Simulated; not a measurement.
# SiPH (singlet): PBE0, B3LYP, wB97M-V over a scan of the scale of all distances, 6-31G, part 2 of 3

Gaussian basis; 6-31G, all electrons in the functionals. The steps go on from the part before.

## (11) B3LYP, 1.000

in.yaml

```yaml
crystal:
  periodic: [false, false, false]
  atoms:
    - {symbol: Si, position_ang: [0.000000, 0.000000, 0.153800]}
    - {symbol: P, position_ang: [0.000000, 0.000000, -1.790600]}
    - {symbol: H, position_ang: [0.000000, 0.000000, 1.636800]}
basis:
  gaussian: {orbitals: 6-31G}
magnetization: {spin_polarized: true, initial_magnetization: 0}
hamiltonian: {xc: {name: B3LYP}}
```

The run is started by

```bash
> dft run in.yaml --threads 1 --pin off --events-out ev --progress --plain --max-ram 2393MiB
```

What it wrote, shortened:

```text
Functional definition: B3LYP
  name "B3LYP"
  cite "Stephens, Devlin, Chabalowski & Frisch, J. Phys. Chem. 98, 11623 (1994) doi:10.1021/j100096a001"
  cite "Becke, Phys. Rev. A 38, 3098 (1988) doi:10.1103/PhysRevA.38.3098"
  cite "Lee, Yang & Parr, Phys. Rev. B 37, 785 (1988) doi:10.1103/PhysRevB.37.785"
  cite "Vosko, Wilk & Nusair, Can. J. Phys. 58, 1200 (1980) doi:10.1139/p80-159"
[...]
312 factors; integrals over basis functions are off by at most 1.7e-4 eV
[...]
mean field -17179.46509294 eV, -631.3336975060 hartree, gradient 1.8e-5 eV, S^2 0.000000; 1 other end points of the search recorded, 0 dependent functions left out
reference -17179.46527420 eV, -631.3337041670 hartree; 15, 15 occupied and 13, 13 virtual orbitals, 312 factors
Total energy: -17179.46527420 eV, -631.3337041670 hartree
```

Wall time 0.78 s (1 thread of Arm Neoverse V2, shared host).

From the report: ⟨S²⟩ of the determinant 0.000 (pure singlet: 0.00).

## (12) B3LYP, 1.099

in.yaml

```yaml
crystal:
  periodic: [false, false, false]
  atoms:
    - {symbol: Si, position_ang: [0.000000, 0.000000, 0.169026]}
    - {symbol: P, position_ang: [0.000000, 0.000000, -1.967869]}
    - {symbol: H, position_ang: [0.000000, 0.000000, 1.798843]}
basis:
  gaussian: {orbitals: 6-31G}
magnetization: {spin_polarized: true, initial_magnetization: 0}
hamiltonian: {xc: {name: B3LYP}}
```

Launched as before.

What it wrote, shortened:

```text
Functional definition: B3LYP
  name "B3LYP"
  cite "Stephens, Devlin, Chabalowski & Frisch, J. Phys. Chem. 98, 11623 (1994) doi:10.1021/j100096a001"
  cite "Becke, Phys. Rev. A 38, 3098 (1988) doi:10.1103/PhysRevA.38.3098"
  cite "Lee, Yang & Parr, Phys. Rev. B 37, 785 (1988) doi:10.1103/PhysRevB.37.785"
  cite "Vosko, Wilk & Nusair, Can. J. Phys. 58, 1200 (1980) doi:10.1139/p80-159"
[...]
312 factors; integrals over basis functions are off by at most 1.9e-4 eV
[...]
mean field -17179.28636883 eV, -631.3271295160 hartree, gradient 6.0e-6 eV, S^2 0.000000; 2 other end points of the search recorded, 0 dependent functions left out
reference -17179.28655294 eV, -631.3271362819 hartree; 15, 15 occupied and 13, 13 virtual orbitals, 312 factors
Total energy: -17179.28655294 eV, -631.3271362819 hartree
```

It took 0.96 s on 1 thread of Arm Neoverse V2, shared host.

From the report: ⟨S²⟩ of the determinant 0.000 (pure singlet: 0.00).

From 1.000: +0.179 eV.

## (13) B3LYP, 1.324

in.yaml

```yaml
crystal:
  periodic: [false, false, false]
  atoms:
    - {symbol: Si, position_ang: [0.000000, 0.000000, 0.203631]}
    - {symbol: P, position_ang: [0.000000, 0.000000, -2.370754]}
    - {symbol: H, position_ang: [0.000000, 0.000000, 2.167123]}
basis:
  gaussian: {orbitals: 6-31G}
magnetization: {spin_polarized: true, initial_magnetization: 0}
hamiltonian: {xc: {name: B3LYP}}
```

Same command.

What it wrote, shortened:

```text
Functional definition: B3LYP
  name "B3LYP"
  cite "Stephens, Devlin, Chabalowski & Frisch, J. Phys. Chem. 98, 11623 (1994) doi:10.1021/j100096a001"
  cite "Becke, Phys. Rev. A 38, 3098 (1988) doi:10.1103/PhysRevA.38.3098"
  cite "Lee, Yang & Parr, Phys. Rev. B 37, 785 (1988) doi:10.1103/PhysRevB.37.785"
  cite "Vosko, Wilk & Nusair, Can. J. Phys. 58, 1200 (1980) doi:10.1139/p80-159"
[...]
312 factors; integrals over basis functions are off by at most 2.0e-4 eV
[...]
mean field -17176.97640059 eV, -631.2422397491 hartree, gradient 1.9e-5 eV, S^2 0.749749; 8 other end points of the search recorded, 0 dependent functions left out
reference -17176.97660381 eV, -631.2422472171 hartree; 15, 15 occupied and 13, 13 virtual orbitals, 312 factors
Total energy: -17176.97660381 eV, -631.2422472171 hartree
```

Run time: 3.7 s. Hardware: 1 thread of Arm Neoverse V2, shared host.

From the report: ⟨S²⟩ of the determinant 0.750 (pure singlet: 0.00). The determinant is far from a pure spin state, so its energy mixes those of several spin states (harmless only where they are near-degenerate, as at dissociation).

From 1.000: +2.489 eV.

## (14) B3LYP, 1.500

in.yaml

```yaml
crystal:
  periodic: [false, false, false]
  atoms:
    - {symbol: Si, position_ang: [0.000000, 0.000000, 0.230700]}
    - {symbol: P, position_ang: [0.000000, 0.000000, -2.685900]}
    - {symbol: H, position_ang: [0.000000, 0.000000, 2.455200]}
basis:
  gaussian: {orbitals: 6-31G}
magnetization: {spin_polarized: true, initial_magnetization: 0}
hamiltonian: {xc: {name: B3LYP}}
```

Same command.

What it wrote, shortened:

```text
Functional definition: B3LYP
  name "B3LYP"
  cite "Stephens, Devlin, Chabalowski & Frisch, J. Phys. Chem. 98, 11623 (1994) doi:10.1021/j100096a001"
  cite "Becke, Phys. Rev. A 38, 3098 (1988) doi:10.1103/PhysRevA.38.3098"
  cite "Lee, Yang & Parr, Phys. Rev. B 37, 785 (1988) doi:10.1103/PhysRevB.37.785"
  cite "Vosko, Wilk & Nusair, Can. J. Phys. 58, 1200 (1980) doi:10.1139/p80-159"
[...]
312 factors; integrals over basis functions are off by at most 1.8e-4 eV
[...]
mean field -17175.44265277 eV, -631.1858755563 hartree, gradient 9.2e-6 eV, S^2 1.729394; 27 other end points of the search recorded, 0 dependent functions left out
reference -17175.44286525 eV, -631.1858833645 hartree; 15, 15 occupied and 13, 13 virtual orbitals, 312 factors
Total energy: -17175.44286525 eV, -631.1858833645 hartree
```

It took 12 s on 1 thread of Arm Neoverse V2, shared host.

From the report: ⟨S²⟩ of the determinant 1.729 (pure singlet: 0.00). The determinant is far from a pure spin state, so its energy mixes those of several spin states (harmless only where they are near-degenerate, as at dissociation).

From 1.000: +4.022 eV.

## (15) B3LYP, 1.729

in.yaml

```yaml
crystal:
  periodic: [false, false, false]
  atoms:
    - {symbol: Si, position_ang: [0.000000, 0.000000, 0.265920]}
    - {symbol: P, position_ang: [0.000000, 0.000000, -3.095947]}
    - {symbol: H, position_ang: [0.000000, 0.000000, 2.830027]}
basis:
  gaussian: {orbitals: 6-31G}
magnetization: {spin_polarized: true, initial_magnetization: 0}
hamiltonian: {xc: {name: B3LYP}}
```

Launched as before.

What it wrote, shortened:

```text
Functional definition: B3LYP
  name "B3LYP"
  cite "Stephens, Devlin, Chabalowski & Frisch, J. Phys. Chem. 98, 11623 (1994) doi:10.1021/j100096a001"
  cite "Becke, Phys. Rev. A 38, 3098 (1988) doi:10.1103/PhysRevA.38.3098"
  cite "Lee, Yang & Parr, Phys. Rev. B 37, 785 (1988) doi:10.1103/PhysRevB.37.785"
  cite "Vosko, Wilk & Nusair, Can. J. Phys. 58, 1200 (1980) doi:10.1139/p80-159"
[...]
312 factors; integrals over basis functions are off by at most 1.2e-4 eV
[...]
mean field -17174.45969809 eV, -631.1497526377 hartree, gradient 3.8e-6 eV, S^2 1.997245; 21 other end points of the search recorded, 0 dependent functions left out
reference -17174.45992148 eV, -631.1497608474 hartree; 15, 15 occupied and 13, 13 virtual orbitals, 312 factors
Total energy: -17174.45992148 eV, -631.1497608474 hartree
```

Run time: 12 s. Hardware: 1 thread of Arm Neoverse V2, shared host.

From the report: ⟨S²⟩ of the determinant 1.997 (pure singlet: 0.00). The determinant is far from a pure spin state, so its energy mixes those of several spin states (harmless only where they are near-degenerate, as at dissociation).

From 1.000: +5.005 eV.

## (16) B3LYP, 2.030

in.yaml

```yaml
crystal:
  periodic: [false, false, false]
  atoms:
    - {symbol: Si, position_ang: [0.000000, 0.000000, 0.312214]}
    - {symbol: P, position_ang: [0.000000, 0.000000, -3.634918]}
    - {symbol: H, position_ang: [0.000000, 0.000000, 3.322704]}
basis:
  gaussian: {orbitals: 6-31G}
magnetization: {spin_polarized: true, initial_magnetization: 0}
hamiltonian: {xc: {name: B3LYP}}
```

The command is unchanged.

What it wrote, shortened:

```text
Functional definition: B3LYP
  name "B3LYP"
  cite "Stephens, Devlin, Chabalowski & Frisch, J. Phys. Chem. 98, 11623 (1994) doi:10.1021/j100096a001"
  cite "Becke, Phys. Rev. A 38, 3098 (1988) doi:10.1103/PhysRevA.38.3098"
  cite "Lee, Yang & Parr, Phys. Rev. B 37, 785 (1988) doi:10.1103/PhysRevB.37.785"
  cite "Vosko, Wilk & Nusair, Can. J. Phys. 58, 1200 (1980) doi:10.1139/p80-159"
[...]
312 factors; integrals over basis functions are off by at most 2.4e-4 eV
[...]
mean field -17173.91911427 eV, -631.1298865490 hartree, gradient 6.2e-6 eV, S^2 2.941822; 32 other end points of the search recorded, 0 dependent functions left out
reference -17173.91936353 eV, -631.1298957090 hartree; 15, 15 occupied and 13, 13 virtual orbitals, 312 factors
Total energy: -17173.91936353 eV, -631.1298957090 hartree
```

Run time: 13 s. Hardware: 1 thread of Arm Neoverse V2, shared host.

From the report: ⟨S²⟩ of the determinant 2.942 (pure singlet: 0.00). The determinant is far from a pure spin state, so its energy mixes those of several spin states (harmless only where they are near-degenerate, as at dissociation).

From 1.000: +5.546 eV.

## (17) B3LYP, 2.396

in.yaml

```yaml
crystal:
  periodic: [false, false, false]
  atoms:
    - {symbol: Si, position_ang: [0.000000, 0.000000, 0.368505]}
    - {symbol: P, position_ang: [0.000000, 0.000000, -4.290278]}
    - {symbol: H, position_ang: [0.000000, 0.000000, 3.921773]}
basis:
  gaussian: {orbitals: 6-31G}
magnetization: {spin_polarized: true, initial_magnetization: 0}
hamiltonian: {xc: {name: B3LYP}}
```

Launched as before.

What it wrote, shortened:

```text
Functional definition: B3LYP
  name "B3LYP"
  cite "Stephens, Devlin, Chabalowski & Frisch, J. Phys. Chem. 98, 11623 (1994) doi:10.1021/j100096a001"
  cite "Becke, Phys. Rev. A 38, 3098 (1988) doi:10.1103/PhysRevA.38.3098"
  cite "Lee, Yang & Parr, Phys. Rev. B 37, 785 (1988) doi:10.1103/PhysRevB.37.785"
  cite "Vosko, Wilk & Nusair, Can. J. Phys. 58, 1200 (1980) doi:10.1139/p80-159"
[...]
313 factors; integrals over basis functions are off by at most 2.4e-4 eV
[...]
mean field -17173.80846440 eV, -631.1258202412 hartree, gradient 4.5e-6 eV, S^2 2.995059; 12 other end points of the search recorded, 0 dependent functions left out
reference -17173.80873742 eV, -631.1258302747 hartree; 15, 15 occupied and 13, 13 virtual orbitals, 313 factors
Total energy: -17173.80873742 eV, -631.1258302747 hartree
```

It took 7 s on 1 thread of Arm Neoverse V2, shared host.

From the report: ⟨S²⟩ of the determinant 2.995 (pure singlet: 0.00). The determinant is far from a pure spin state, so its energy mixes those of several spin states (harmless only where they are near-degenerate, as at dissociation).

From 1.000: +5.657 eV.

## (18) wB97M-V, 0.891

in.yaml

```yaml
crystal:
  periodic: [false, false, false]
  atoms:
    - {symbol: Si, position_ang: [0.000000, 0.000000, 0.137036]}
    - {symbol: P, position_ang: [0.000000, 0.000000, -1.595425]}
    - {symbol: H, position_ang: [0.000000, 0.000000, 1.458389]}
basis:
  gaussian: {orbitals: 6-31G}
magnetization: {spin_polarized: true, initial_magnetization: 0}
hamiltonian: {xc: {name: wB97M-V}}
output: {forces: true, orbitals: {seedname: orbitals}}
```

The command is unchanged.

What it wrote, shortened:

```text
Functional definition: wB97M-V
  name "wB97M-V"
  cite "Mardirossian & Head-Gordon, J. Chem. Phys. 144, 214110 (2016) doi:10.1063/1.4952647"
  cite "Becke, J. Chem. Phys. 107, 8554 (1997) doi:10.1063/1.475007"
  cite "Vydrov & Van Voorhis, J. Chem. Phys. 133, 244103 (2010) doi:10.1063/1.3521275"
  # Of w^i u^j: cxij and so on, Table III.
[...]
  gx(w, u) = 1 - cx + cx01*u + cx10*w
[...]
reference -17175.39882221 eV, -631.1842648127 hartree; 15, 15 occupied and 13, 13 virtual orbitals, 312 factors
Total energy: -17175.39882221 eV, -631.1842648127 hartree
Atom 0 at     0.000000     0.000000     0.137036 Å, force    -0.000000     0.000000     9.620149 eV/Å
Atom 1 at     0.000000     0.000000    -1.595425 Å, force     0.000000    -0.000000   -13.798146 eV/Å
Atom 2 at     0.000000     0.000000     1.458389 Å, force     0.000000    -0.000000     4.177997 eV/Å
Dipole moment:    -0.000000     0.000000     0.565609 e Å
```

Wall time 3.7 s (1 thread of Arm Neoverse V2, shared host).

From the report: ⟨S²⟩ of the determinant 0.000 (pure singlet: 0.00).

## (19) wB97M-V, 1.000

in.yaml

```yaml
crystal:
  periodic: [false, false, false]
  atoms:
    - {symbol: Si, position_ang: [0.000000, 0.000000, 0.153800]}
    - {symbol: P, position_ang: [0.000000, 0.000000, -1.790600]}
    - {symbol: H, position_ang: [0.000000, 0.000000, 1.636800]}
basis:
  gaussian: {orbitals: 6-31G}
magnetization: {spin_polarized: true, initial_magnetization: 0}
hamiltonian: {xc: {name: wB97M-V}}
output: {forces: true, orbitals: {seedname: orbitals}}
```

The command is unchanged.

What it wrote, shortened:

```text
Functional definition: wB97M-V
  name "wB97M-V"
  cite "Mardirossian & Head-Gordon, J. Chem. Phys. 144, 214110 (2016) doi:10.1063/1.4952647"
  cite "Becke, J. Chem. Phys. 107, 8554 (1997) doi:10.1063/1.475007"
  cite "Vydrov & Van Voorhis, J. Chem. Phys. 133, 244103 (2010) doi:10.1063/1.3521275"
  # Of w^i u^j: cxij and so on, Table III.
[...]
  gx(w, u) = 1 - cx + cx01*u + cx10*w
[...]
reference -17177.17517200 eV, -631.2495444635 hartree; 15, 15 occupied and 13, 13 virtual orbitals, 312 factors
Total energy: -17177.17517200 eV, -631.2495444635 hartree
Atom 0 at     0.000000     0.000000     0.153800 Å, force     0.000000    -0.000000     1.819877 eV/Å
Atom 1 at     0.000000     0.000000    -1.790600 Å, force    -0.000000     0.000000    -1.792171 eV/Å
Atom 2 at     0.000000     0.000000     1.636800 Å, force    -0.000000    -0.000000    -0.027706 eV/Å
Dipole moment:    -0.000000    -0.000000     0.540180 e Å
```

Wall time 3.8 s (1 thread of Arm Neoverse V2, shared host).

From the report: ⟨S²⟩ of the determinant 0.000 (pure singlet: 0.00).

## (20) wB97M-V, 1.099

in.yaml

```yaml
crystal:
  periodic: [false, false, false]
  atoms:
    - {symbol: Si, position_ang: [0.000000, 0.000000, 0.169026]}
    - {symbol: P, position_ang: [0.000000, 0.000000, -1.967869]}
    - {symbol: H, position_ang: [0.000000, 0.000000, 1.798843]}
basis:
  gaussian: {orbitals: 6-31G}
magnetization: {spin_polarized: true, initial_magnetization: 0}
hamiltonian: {xc: {name: wB97M-V}}
output: {orbitals: {seedname: orbitals}}
```

Launched as before.

What it wrote:

```text
Functional definition: wB97M-V
  name "wB97M-V"
  cite "Mardirossian & Head-Gordon, J. Chem. Phys. 144, 214110 (2016) doi:10.1063/1.4952647"
  cite "Becke, J. Chem. Phys. 107, 8554 (1997) doi:10.1063/1.475007"
  cite "Vydrov & Van Voorhis, J. Chem. Phys. 133, 244103 (2010) doi:10.1063/1.3521275"
  # Of w^i u^j: cxij and so on, Table III.
  parameter omega = 0.3/bohr
  parameter cx = 0.15
  parameter cx01 = 1.007
  parameter cx10 = 0.259
  parameter css00 = 0.443
  parameter css04 = -1.437
  parameter css10 = -4.535
  parameter css20 = -3.390
  parameter css43 = 4.278
  parameter cos00 = 1.000
  parameter cos10 = 1.358
  parameter cos20 = 2.924
  parameter cos21 = -8.812
  parameter cos60 = -1.390
  parameter cos61 = 9.142
  parameter b = 6.0
  parameter c = 0.01
  gx(w, u) = 1 - cx + cx01*u + cx10*w
  gss(w, u) = css00 + css04*u^4 + css10*w + css20*w^2 + css43*w^4*u^3
  gos(w, u) = cos00 + cos10*w + (cos20 + cos21*u)*w^2 + (cos60 + cos61*u)*w^6
  exchange = spin_sum(e_x_unif_sr(omega)*gx(b97_w, b97_u_x)) + cx*exact_x_sr(omega) + exact_x_lr(omega)
  correlation = spin_sum(e_c_pw_mod_same_spin*gss(b97_w, b97_u_same))
      + integral(e_c_pw_mod_opposite_spin*gos(b97_w_opposite, b97_u_opposite)) + vv10(b, c)
312 factors; integrals over basis functions are off by at most 1.9e-4 eV
131 factors; integrals over basis functions are off by at most 5.9e-6 eV
mean field evaluation 1: about -17174.7293 eV, gradient 1.5e1 eV
mean field evaluation 2: about -17169.8949 eV, gradient 2.9e1 eV
mean field evaluation 4: about -17176.8258 eV, gradient 3.0e-1 eV
mean field evaluation 8: about -17176.8470 eV, gradient 3.4e-2 eV
mean field evaluation 16: about -17176.8470 eV, gradient 2.1e-5 eV
mean field -17176.84702871 eV, -631.2374854200 hartree, gradient 3.9e-6 eV, S^2 0.000000; 2 other end points of the search recorded, 0 dependent functions left out
reference -17176.84706097 eV, -631.2374866057 hartree; 15, 15 occupied and 13, 13 virtual orbitals, 312 factors
Total energy: -17176.84706097 eV, -631.2374866057 hartree
```

It took 5 s on 1 thread of Arm Neoverse V2, shared host.

From the report: ⟨S²⟩ of the determinant 0.000 (pure singlet: 0.00).

From 1.000: +0.328 eV.

## (21) wB97M-V, 1.324

in.yaml

```yaml
crystal:
  periodic: [false, false, false]
  atoms:
    - {symbol: Si, position_ang: [0.000000, 0.000000, 0.203631]}
    - {symbol: P, position_ang: [0.000000, 0.000000, -2.370754]}
    - {symbol: H, position_ang: [0.000000, 0.000000, 2.167123]}
basis:
  gaussian: {orbitals: 6-31G}
magnetization: {spin_polarized: true, initial_magnetization: 0}
hamiltonian: {xc: {name: wB97M-V}}
output: {forces: true, orbitals: {seedname: orbitals}}
```

The command is unchanged.

What it wrote:

```text
Functional definition: wB97M-V
  name "wB97M-V"
  cite "Mardirossian & Head-Gordon, J. Chem. Phys. 144, 214110 (2016) doi:10.1063/1.4952647"
  cite "Becke, J. Chem. Phys. 107, 8554 (1997) doi:10.1063/1.475007"
  cite "Vydrov & Van Voorhis, J. Chem. Phys. 133, 244103 (2010) doi:10.1063/1.3521275"
  # Of w^i u^j: cxij and so on, Table III.
  parameter omega = 0.3/bohr
  parameter cx = 0.15
  parameter cx01 = 1.007
  parameter cx10 = 0.259
  parameter css00 = 0.443
  parameter css04 = -1.437
  parameter css10 = -4.535
  parameter css20 = -3.390
  parameter css43 = 4.278
  parameter cos00 = 1.000
  parameter cos10 = 1.358
  parameter cos20 = 2.924
  parameter cos21 = -8.812
  parameter cos60 = -1.390
  parameter cos61 = 9.142
  parameter b = 6.0
  parameter c = 0.01
  gx(w, u) = 1 - cx + cx01*u + cx10*w
  gss(w, u) = css00 + css04*u^4 + css10*w + css20*w^2 + css43*w^4*u^3
  gos(w, u) = cos00 + cos10*w + (cos20 + cos21*u)*w^2 + (cos60 + cos61*u)*w^6
  exchange = spin_sum(e_x_unif_sr(omega)*gx(b97_w, b97_u_x)) + cx*exact_x_sr(omega) + exact_x_lr(omega)
  correlation = spin_sum(e_c_pw_mod_same_spin*gss(b97_w, b97_u_same))
      + integral(e_c_pw_mod_opposite_spin*gos(b97_w_opposite, b97_u_opposite)) + vv10(b, c)
312 factors; integrals over basis functions are off by at most 2.0e-4 eV
131 factors; integrals over basis functions are off by at most 6.5e-6 eV
mean field evaluation 1: about -17170.2043 eV, gradient 1.9e1 eV
mean field evaluation 2: about -17150.7045 eV, gradient 4.7e1 eV
mean field evaluation 4: about -17174.0678 eV, gradient 3.7e-1 eV
mean field evaluation 8: about -17174.0779 eV, gradient 2.8e-2 eV
mean field evaluation 16: about -17174.0779 eV, gradient 4.1e-5 eV
mean field evaluation 32: about -17174.1699 eV, gradient 1.0e0 eV
mean field evaluation 64: about -17174.2862 eV, gradient 3.9e-1 eV
mean field evaluation 96: about -17174.2636 eV, gradient 1.0e0 eV
mean field -17174.28764582 eV, -631.1434298335 hartree, gradient 1.7e-5 eV, S^2 0.933927; 6 other end points of the search recorded, 0 dependent functions left out
the calculation of the forces begins
reference -17174.28767818 eV, -631.1434310229 hartree; 15, 15 occupied and 13, 13 virtual orbitals, 312 factors
Total energy: -17174.28767818 eV, -631.1434310229 hartree
Atom 0 at     0.000000     0.000000     0.203631 Å, force     0.000000    -0.000000    -0.666409 eV/Å
Atom 1 at     0.000000     0.000000    -2.370754 Å, force    -0.000000     0.000000     3.646582 eV/Å
Atom 2 at     0.000000     0.000000     2.167123 Å, force    -0.000000     0.000000    -2.980173 eV/Å
Dipole moment:     0.000000     0.000000     0.170386 e Å
```

It took 18 s on 1 thread of Arm Neoverse V2, shared host.

From the report: ⟨S²⟩ of the determinant 0.934 (pure singlet: 0.00). The determinant is far from a pure spin state, so its energy mixes those of several spin states (harmless only where they are near-degenerate, as at dissociation).

From 1.000: +2.887 eV.

(Continued in part 3 of 3.)
